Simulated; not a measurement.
# CHAlO (triplet): one geometry, many settings at a displaced geometry (v1)

What do other methods and options give for CHAlO (triplet) at this geometry, and how long do they take?

Method: the settings change from run to run; program: unnamed code, Gaussian basis.

23 further runs of the same task are left out: 8 that didn't finish, 15 set aside as unsound or not needed.

## 1. The geometry

The geometry is a PBE0/def2-TZVP stationary point (not a proven minimum) with its atoms shifted at random (size 0.040 Å).

4 atoms, charge 0, spin multiplicity 3.

Atoms are counted from 1 here; the program's logs count them from 0.

Bond lengths: C1–Al2 1.930 Å, Al2–O3 1.607 Å, O3–H4 0.985 Å. Angles: C1–Al2–O3 176.9°, Al2–O3–H4 170.4°.

## 2. HF/cc-pVDZ

Contents of in.yaml:

```yaml
crystal:
  periodic: [false, false, false]
  atoms:
    - {symbol: C, position_ang: [0.002337, -0.001845, -2.494654]}
    - {symbol: Al, position_ang: [0.001504, -0.017987, -0.564507]}
    - {symbol: O, position_ang: [0.049468, 0.041323, 1.040580]}
    - {symbol: H, position_ang: [-0.053309, -0.021491, 2.018582]}
basis:
  gaussian: {orbitals: cc-pVDZ}
magnetization: {spin_polarized: false, initial_magnetization: 2}
hamiltonian: {xc: hf}
output: {forces: true, orbitals: {seedname: orbitals}}
```

Command:

```console
$ dft run in.yaml --threads 1 --pin off --events-out ev --progress --plain --max-ram 2393MiB
```

The program printed:

```text
Functional definition: HF
  name "HF"
  cite "Fock, Z. Phys. 61, 126 (1930) doi:10.1007/BF01340294"
  parent pbe
  exchange = exact_x
  correlation = 0
486 factors; integrals over basis functions are off by at most 1.3e-3 eV
mean field evaluation 1: about -9660.2249 eV, gradient 3.5e1 eV
mean field evaluation 2: about -9660.2281 eV, gradient 3.5e1 eV
mean field evaluation 4: about -9662.7117 eV, gradient 1.8e0 eV
mean field evaluation 8: about -9662.7335 eV, gradient 1.9e-3 eV
mean field evaluation 16: about -9660.2141 eV, gradient 9.5e-1 eV
mean field -9662.73346990 eV, -355.0989053829 hartree, gradient 8.9e-6 eV, S^2 2.000000; 0 other end points of the search recorded, 0 dependent functions left out
the calculation of the forces begins
reference -9662.73346990 eV, -355.0989053829 hartree; 15, 13 occupied and 36, 38 virtual orbitals, 486 factors
Total energy: -9662.73346990 eV, -355.0989053829 hartree
Atom 0 at     0.002337    -0.001845    -2.494654 Å, force    -0.007617    -0.008786    -0.462139 eV/Å
Atom 1 at     0.001504    -0.017987    -0.564507 Å, force    -0.043873    -0.055146    -1.822334 eV/Å
Atom 2 at     0.049468     0.041323     1.040580 Å, force    -0.241055    -0.116109     4.953081 eV/Å
Atom 3 at    -0.053309    -0.021491     2.018582 Å, force     0.292546     0.180042    -2.668607 eV/Å
Dipole moment:    -0.054687    -0.047634     1.153078 e Å
```

It took 0.48 s on 1 thread of Arm Neoverse V2, shared host.

## 3. BCCD(T) on UHF/cc-pVDZ

Edit in.yaml of step 2 so:

```diff
@@ -9,4 +9,4 @@
   gaussian: {orbitals: cc-pVDZ}
-magnetization: {spin_polarized: false, initial_magnetization: 2}
-hamiltonian: {xc: hf}
-output: {forces: true, orbitals: {seedname: orbitals}}
+magnetization: {spin_polarized: true, initial_magnetization: 2}
+correlation: {method: bccd_t, electrons: valence, diis_vectors: 4}
+scf: {lower_state_search: off}
```

Same command.

The program printed:

```text
Functional definition: HF
  name "HF"
  cite "Fock, Z. Phys. 61, 126 (1930) doi:10.1007/BF01340294"
  parent pbe
  exchange = exact_x
  correlation = 0
these checks for a lower state are left out or cut short: stability, starts, cluster_reference, orbital_swaps, neighbouring_geometries, increment
486 factors; integrals over basis functions are off by at most 1.3e-3 eV
mean field evaluation 1: about -9660.3378 eV, gradient 2.5e1 eV
mean field evaluation 2: about -9660.3410 eV, gradient 2.5e1 eV
mean field evaluation 4: about -9662.8015 eV, gradient 1.7e0 eV
mean field evaluation 8: about -9662.8445 eV, gradient 2.4e-1 eV
mean field evaluation 16: about -9662.8781 eV, gradient 1.5e-2 eV
mean field -9662.87810199 eV, -355.1042205142 hartree, gradient 1.2e-6 eV, S^2 2.216225; 0 other end points of the search recorded, 0 dependent functions left out
7 core orbitals not correlated: weight in the atoms' cores, before any rotation towards them, 1.000 or more for the frozen orbitals, at most 0.000 for the correlated occupied ones
reference -9662.87810199 eV, -355.1042205142 hartree; 8, 6 occupied and 36, 38 virtual orbitals, 486 factors
second order -8.68372242 eV of doubles, -0.00000000 eV of singles
cycle   1  -9.08375536 eV  change   -4.0e-1 eV  update   1.0e-1
cycle   2  -9.38590269 eV  change   -3.0e-1 eV  update   4.8e-2
cycle   3  -9.52128096 eV  change   -1.4e-1 eV  update   3.8e-2
cycle   4  -9.52096799 eV  change    3.1e-4 eV  update   2.5e-2
cycle   5  -9.51593058 eV  change    5.0e-3 eV  update   1.7e-2
cycle   6  -9.50807189 eV  change    7.9e-3 eV  update   9.5e-3
cycle   7  -9.50389692 eV  change    4.2e-3 eV  update   5.3e-3
cycle   8  -9.50975531 eV  change   -5.9e-3 eV  update   2.4e-3
cycle   9  -9.51080035 eV  change   -1.0e-3 eV  update   1.5e-3
cycle  10  -9.51166392 eV  change   -8.6e-4 eV  update   9.8e-4
cycle  11  -9.51201128 eV  change   -3.5e-4 eV  update   5.9e-4
cycle  12  -9.51193749 eV  change    7.4e-5 eV  update   3.4e-4
cycle  13  -9.51184170 eV  change    9.6e-5 eV  update   2.3e-4
cycle  14  -9.51180404 eV  change    3.8e-5 eV  update   1.6e-4
cycle  15  -9.51173280 eV  change    7.1e-5 eV  update   1.0e-4
cycle  16  -9.51171940 eV  change    1.3e-5 eV  update   8.0e-5
cycle  17  -9.51169712 eV  change    2.2e-5 eV  update   4.7e-5
cycle  18  -9.51169572 eV  change    1.4e-6 eV  update   2.3e-5
cycle  19  -9.51169346 eV  change    2.3e-6 eV  update   1.6e-5
perturbative correction -0.34446258 eV, -0.0126587664 hartree
Total energy: -9672.73425804 eV, -355.4664275681 hartree
Checks for a lower state left out: stability, starts, cluster_reference, orbital_swaps, neighbouring_geometries, increment
```

Wall time 2 s (1 thread of Arm Neoverse V2, shared host).

From the report: ⟨S²⟩ of the determinant 2.216 (pure triplet: 2.00); correlation -9.8562 eV; largest double amplitude 0.09.

## 4. HF/6-31G*

Edit in.yaml of step 3 so:

```diff
@@ -8,5 +8,5 @@
 basis:
-  gaussian: {orbitals: cc-pVDZ}
+  gaussian: {orbitals: "6-31G*"}
 magnetization: {spin_polarized: true, initial_magnetization: 2}
-correlation: {method: bccd_t, electrons: valence, diis_vectors: 4}
-scf: {lower_state_search: off}
+hamiltonian: {xc: hf}
+output: {orbitals: {seedname: orbitals}}
```

The command is unchanged.

The program printed:

```text
Functional definition: HF
  name "HF"
  cite "Fock, Z. Phys. 61, 126 (1930) doi:10.1007/BF01340294"
  parent pbe
  exchange = exact_x
  correlation = 0
464 factors; integrals over basis functions are off by at most 9.3e-4 eV
mean field evaluation 1: about -9659.4879 eV, gradient 2.5e1 eV
mean field evaluation 2: about -9659.5074 eV, gradient 2.5e1 eV
mean field evaluation 4: about -9661.9542 eV, gradient 1.7e0 eV
mean field evaluation 8: about -9661.9949 eV, gradient 4.0e-1 eV
mean field evaluation 16: about -9661.9892 eV, gradient 2.0e0 eV
mean field evaluation 32: about -9657.7176 eV, gradient 1.4e1 eV
mean field evaluation 64: about -9661.9458 eV, gradient 8.2e-1 eV
mean field evaluation 96: about -9660.0223 eV, gradient 7.8e0 eV
mean field evaluation 128: about -9661.9960 eV, gradient 2.3e-1 eV
mean field evaluation 160: about -9658.0944 eV, gradient 8.5e0 eV
mean field evaluation 192: about -9660.5107 eV, gradient 8.2e-1 eV
mean field evaluation 224: about -9660.4573 eV, gradient 9.1e-1 eV
mean field evaluation 256: about -9661.9950 eV, gradient 3.9e-1 eV
mean field evaluation 288: about -9646.7384 eV, gradient 1.4e1 eV
mean field -9662.08070601 eV, -355.0749167524 hartree, gradient 2.4e-5 eV, S^2 2.361039; 1 other end points of the search recorded, 0 dependent functions left out
reference -9662.08070601 eV, -355.0749167524 hartree; 15, 13 occupied and 36, 38 virtual orbitals, 464 factors
Total energy: -9662.08070601 eV, -355.0749167524 hartree
```

It took 1.3 s on 1 thread of Arm Neoverse V2, shared host.

From the report: ⟨S²⟩ of the determinant 2.361 (pure triplet: 2.00).

## 5. CCSDT(Q)/B on ROHF/STO-3G

Edit in.yaml of step 4 so:

```diff
@@ -8,5 +8,4 @@
 basis:
-  gaussian: {orbitals: "6-31G*"}
-magnetization: {spin_polarized: true, initial_magnetization: 2}
-hamiltonian: {xc: hf}
-output: {orbitals: {seedname: orbitals}}
+  gaussian: {orbitals: STO-3G}
+magnetization: {spin_polarized: false, initial_magnetization: 2}
+correlation: {method: ccsdt_q_b, electrons: all}
```

Launched as before.

The program printed:

```text
Functional definition: HF
  name "HF"
  cite "Fock, Z. Phys. 61, 126 (1930) doi:10.1007/BF01340294"
  parent pbe
  exchange = exact_x
  correlation = 0
334 factors; integrals over basis functions are off by at most 3.7e-8 eV
mean field evaluation 1: about -9539.0973 eV, gradient 2.4e1 eV
mean field evaluation 2: about -9539.1274 eV, gradient 2.4e1 eV
mean field evaluation 4: about -9541.0738 eV, gradient 2.1e0 eV
mean field evaluation 8: about -9541.1036 eV, gradient 8.3e-4 eV
mean field evaluation 16: about -9541.0609 eV, gradient 2.8e-1 eV
mean field evaluation 32: about -9537.4757 eV, gradient 1.6e-3 eV
mean field evaluation 64: about -9537.2906 eV, gradient 1.9e-2 eV
mean field evaluation 96: about -9537.2850 eV, gradient 7.0e-2 eV
mean field -9541.10356920 eV, -350.6290889757 hartree, gradient 1.2e-6 eV, S^2 2.000000; 0 other end points of the search recorded, 0 dependent functions left out
mean field evaluation 128: about -9535.6619 eV, gradient 7.9e0 eV
reference -9541.10356920 eV, -350.6290889757 hartree; 15, 13 occupied and 5, 7 virtual orbitals, 334 factors
second order -2.42964721 eV of doubles, -0.03596621 eV of singles
cycle   1  -2.75637438 eV  change   -2.9e-1 eV  update   1.1e-1
cycle   2  -3.08707551 eV  change   -3.3e-1 eV  update   6.7e-2
cycle   3  -3.35952576 eV  change   -2.7e-1 eV  update   4.1e-2
cycle   4  -3.38718272 eV  change   -2.8e-2 eV  update   1.5e-2
cycle   5  -3.39589151 eV  change   -8.7e-3 eV  update   8.3e-3
cycle   6  -3.40132052 eV  change   -5.4e-3 eV  update   3.6e-3
cycle   7  -3.40489801 eV  change   -3.6e-3 eV  update   2.5e-3
cycle   8  -3.40375032 eV  change    1.1e-3 eV  update   1.4e-3
cycle   9  -3.40328463 eV  change    4.7e-4 eV  update   1.1e-3
cycle  10  -3.40494152 eV  change   -1.7e-3 eV  update   7.7e-4
cycle  11  -3.40488934 eV  change    5.2e-5 eV  update   4.8e-4
cycle  12  -3.40513644 eV  change   -2.5e-4 eV  update   3.1e-4
cycle  13  -3.40511154 eV  change    2.5e-5 eV  update   1.7e-4
cycle  14  -3.40496908 eV  change    1.4e-4 eV  update   1.1e-4
cycle  15  -3.40501965 eV  change   -5.1e-5 eV  update   8.5e-5
cycle  16  -3.40509798 eV  change   -7.8e-5 eV  update   9.5e-5
cycle  17  -3.40511799 eV  change   -2.0e-5 eV  update   5.3e-5
cycle  18  -3.40511665 eV  change    1.3e-6 eV  update   1.5e-5
cycle  19  -3.40512044 eV  change   -3.8e-6 eV  update   9.0e-6
cycle  20  -3.40511926 eV  change    1.2e-6 eV  update   3.9e-6
cycle  21  -3.40511643 eV  change    2.8e-6 eV  update   2.5e-6
perturbative correction -0.00707895 eV, -0.0002601467 hartree
Total energy: -9544.51576458 eV, -350.7544848432 hartree
```

Run time: 6 s. Hardware: 1 thread of Arm Neoverse V2, shared host; peak memory 0.31 GiB.

From the report: correlation -3.4122 eV; T1 0.023; largest double amplitude 0.12.

## 6. MP2 on ROHF/cc-pVDZ

Edit in.yaml of step 5 so:

```diff
@@ -8,4 +8,6 @@
 basis:
-  gaussian: {orbitals: STO-3G}
+  gaussian: {orbitals: cc-pVDZ, point_charges: [{charge: -1.00, position_ang: [4.467, -0.745, -0.883]}]}
 magnetization: {spin_polarized: false, initial_magnetization: 2}
-correlation: {method: ccsdt_q_b, electrons: all}
+correlation: {method: mp2, electrons: outside_noble_gas}
+accuracy: high
+output: {forces: true}
```

Same command.

The program printed:

```text
Functional definition: HF
  name "HF"
  cite "Fock, Z. Phys. 61, 126 (1930) doi:10.1007/BF01340294"
  parent pbe
  exchange = exact_x
  correlation = 0
1003 factors; integrals over basis functions are off by at most 3.2e-9 eV
mean field evaluation 1: about -9660.3935 eV, gradient 3.5e1 eV
mean field evaluation 2: about -9660.4006 eV, gradient 3.5e1 eV
mean field evaluation 4: about -9662.8684 eV, gradient 1.8e0 eV
mean field evaluation 8: about -9662.8908 eV, gradient 2.7e-3 eV
mean field evaluation 16: about -9662.5136 eV, gradient 4.6e0 eV
mean field -9662.89084794 eV, -355.1046889192 hartree, gradient 2.9e-8 eV, S^2 2.000000; 2 other end points of the search recorded, 0 dependent functions left out
mean field evaluation 32: about -9663.0089 eV, gradient 1.5e-1 eV
mean field evaluation 64: about -9658.9397 eV, gradient 7.9e0 eV
7 core orbitals not correlated: weight in the atoms' cores, before any rotation towards them, 1.000 or more for the frozen orbitals, at most 0.000 for the correlated occupied ones
reference -9662.89084794 eV, -355.1046889192 hartree; 8, 6 occupied and 36, 38 virtual orbitals, 1003 factors
second order -8.88554040 eV of doubles, -0.06795148 eV of singles
the calculation of the forces begins
mean field evaluation 96: about -9662.8908 eV, gradient 2.9e-8 eV
Total energy: -9671.84433982 eV, -355.4337236767 hartree
Atom 0 at     0.002337    -0.001845    -2.494654 Å, force    -0.239534     0.041844    -0.501883 eV/Å
Atom 1 at     0.001504    -0.017987    -0.564507 Å, force     0.373239    -0.188451    -2.633049 eV/Å
Atom 2 at     0.049468     0.041323     1.040580 Å, force    -0.333269     0.053535     4.758014 eV/Å
Atom 3 at    -0.053309    -0.021491     2.018582 Å, force     0.320341     0.078572    -1.728514 eV/Å
Dipole moment:     0.168856    -0.075479     1.053539 e Å
```

Wall time 2.7 s (1 thread of Arm Neoverse V2, shared host).

(Continued in part 2 of 2.)
